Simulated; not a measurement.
**Computed properties of MgBr₂**

MgBr2:
```cif
data_Br2Mg
_chemical_formula_sum 'Mg1 Br2'
_space_group_name_H-M_alt 'P-3m1'
_space_group_IT_number 164
_space_group_name_Hall '-P 3 2"'
_cell_length_a 3.83557
_cell_length_b 3.83557
_cell_length_c 6.34222
_cell_angle_alpha 90.000
_cell_angle_beta 90.000
_cell_angle_gamma 120.000
loop_
_atom_site_label
_atom_site_type_symbol
_atom_site_symmetry_multiplicity
_atom_site_Wyckoff_symbol
_atom_site_fract_x
_atom_site_fract_y
_atom_site_fract_z
_atom_site_occupancy
Mg1 Mg 1 a 0.00000 0.00000 0.00000 1
Br1 Br 2 d 0.33333 0.66667 0.23611 1
```

Space group P-3m1 (No. 164), CdI2 type; conventional cell a = 3.8356 Å, b = 3.8356 Å, c = 6.3422 Å, α = 90.00°, β = 90.00°, γ = 120.00°.

Method: the unnamed program at the r²SCAN+D4 level (PAW). Geometry: relaxed at this level of theory. Other levels are named where they apply.

### Cell and energy

```yaml
volume_per_atom: 26.93 Å³
density: 3.78 g/cm³
Formation energy from the elements (no fitted shifts): -1.72 eV/atom
```

### Electronic structure

```yaml
band_gap: 5.22 eV (direct)
valence_band_maximum: at Γ
conduction_band_minimum: at Γ
electron_effective_mass: 0.28, 0.28, 0.35 mₑ (principal values)
Electron effective mass with spin–orbit coupling: 0.28, 0.28, 0.35 mₑ (principal values)
hole_effective_mass: 0.35, 17, 17 mₑ (principal values)
Hole effective mass with spin–orbit coupling: 0.43, 2.2, 2.2 mₑ (principal values)
HSE06 gap on the r²SCAN+D4 cell: 5.61 eV
Gap with spin–orbit coupling: 5.09 eV
```

### Charges

```yaml
bader_charges: Mg +1.71, Br -0.86 e
```

Measured values beside these (the calculation is for a static lattice, so differences also hold thermal and zero-point effects unless the basis says static lattice):

| quantity | measured | r²SCAN+D4 | basis and source |
|---|---|---|---|
| ΔH_f (eV/atom) | -1.81 | -1.72 | room temperature; 298 K; as given in Amanda Wang, Ryan Kingsbury, Matthew McDermott et al., Scientific Reports (2021), doi:10.1038/s41598-021-94550-5 |

The workflow started from a Materials Project entry (that database holds measured and hypothetical structures alike); the Crystallography Open Database files this formula in space group No. 164, but the cells were not matched. Its standing as an ambient phase is unchecked. Symmetry was held in the r²SCAN+D4 relaxation; its stability against distortions is not shown here. The references are the lowest solids computed at this level, not always the standard phases. Scalar-relativistic: spin–orbit coupling is off unless named, which matters more the heavier the elements.

Potentials: the later of the program's two PAW sets.
